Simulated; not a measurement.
**Rock-salt SrTe**

Level of theory: RPBE (PAW).

Settings: plane-wave cutoff 520 eV, 10×10×10 k mesh, Fermi–Dirac smearing 0.01 eV, scalar-relativistic PAW data made under PBE.

Cell: relaxed at this level.

For rock-salt SrTe, the equilibrium volume per atom is 39.59 Å³/atom. The bulk modulus comes out as 28.9 GPa. The lattice constant a comes out as 6.816 Å and the band gap comes out as 1.99 eV. The smallest direct gap on the k points sampled is 2.67 eV and the Γ–Γ gap comes out as 2.74 eV. The pressure derivative B′ of the bulk modulus comes out as 4.2.

Measured, for comparison: equilibrium volume per atom 36.91 Å³/atom, bulk modulus 39.5 GPa (temperature not stated, no zero-point or thermal correction; as tabulated in Roshan et al. (2021), arXiv:2110.13857); lattice constant a 6.659 Å (temperature not stated, no zero-point or thermal correction, our sources range from 6.640 to 6.659; as tabulated in Roshan et al. (2021), arXiv:2110.13857). Computed (rounded) less measured: equilibrium volume per atom +7.3 %, bulk modulus -27 %, lattice constant a +2.4 % (+2.4 % to +2.7 % over the range).

Spin–orbit coupling is not included; with these elements it can move the gap by several tenths of an eV or more.

It cost about 29 core-seconds (a rough figure) of CPU time.
